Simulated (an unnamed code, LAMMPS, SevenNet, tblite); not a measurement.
**How well does each level of theory give the c axis length of 2H MoS₂?**

Reference value: 12.294 Å (measured, 300 K, no zero-point or thermal correction; as tabulated in arXiv:1605.07067).

```tsv
level (code)	value (Å)	difference (%)
REBO MoS.rebomos (LAMMPS)	12.173	-0.98
GFN2-xTB (tblite)	12.131	-1.33
SevenNet-l3i5	14.661	+19.3
LDA (unnamed code)	12.077	-1.77
PBE (unnamed code)	14.797	+20
revPBE (unnamed code)	17.813	+45
PBE-D3(BJ) (unnamed code)	12.089	-1.67
PBEsol-D3(BJ) (unnamed code)	11.708	-4.77
r²SCAN (unnamed code)	12.986	+5.63
HSE06 (unnamed code)	14.337	+16.6
HSE06-D3(BJ) (unnamed code)	11.904	-3.17
PBE0-D4 (unnamed code)	12.132	-1.32
```

The reference is not for a static lattice or low temperature, so close values are not ranked against it. Off by more than 1.75 %, or 2.45 % on the side where a correction would as a rule narrow the miss (bounds picked here): revPBE (+45 %), PBE (+20 %), SevenNet-l3i5 (+19.3 %), HSE06 (+16.6 %), r²SCAN (+5.63 %), PBEsol-D3(BJ) (-4.77 %), HSE06-D3(BJ) (-3.17 %).

The measured value isn't corrected to a static lattice, so vibrations enter the comparison. The crystal itself was run without spin with LDA, PBE, revPBE, PBE-D3(BJ), PBEsol-D3(BJ), r²SCAN, HSE06; a magnetic state was not tried in these runs. GFN2-xTB: the method was fitted mainly to molecules. GFN2-xTB: the run uses a supercell at the zone centre in place of a k mesh. SevenNet-l3i5: the potential was trained on PBE and PBE+U data, and its long c axis is close to that of PBE. LDA: LDA has no dispersion term either, though it tends to give short spacings of layers, chains or molecules. PBE, revPBE, r²SCAN, HSE06: for a layered or molecular solid the relaxed cell lies over 5 % above the published volume, where the minimum can be shallow. PBE, revPBE, r²SCAN, HSE06: the cell comes from a level without a dispersion term, which matters for the spacing of layers, chains or molecules. Cutoffs and k meshes differ between the levels. The unnamed code's density-functional and Hartree–Fock values are scalar-relativistic unless marked +SOC, with PAW data made under PBE.

Empirical potentials (REBO MoS.rebomos) are fitted to chosen data: where that held the value shown, agreement is built in, and what lay outside the fit can be far off. Machine-learned potentials (SevenNet-l3i5) are trained on DFT data: a solid inside that data is no test of them.

Differences are worked out from the printed values.

The unnamed code is an electronic-structure program.
